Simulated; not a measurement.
Q: V (bcc (W type), space group No. 229) is relaxed with r²SCAN (plane waves, PAW). What lattice parameters of the conventional cell result?

A: a = 2.982 Å.

Measured, for comparison: a (Å) 3.021 [static lattice; 0 K; as given in Daniel Mejia-Rodriguez, S. B. Trickey, Physical review. B. (2018), arXiv:1807.09216] against 2.982. The calculation is for a static lattice.

Space group Im-3m (bcc (W type)). Symmetry was held in the r²SCAN relaxation. The workflow began spin-polarised and lost its moments.

Potentials: the later of the program's two PAW sets.
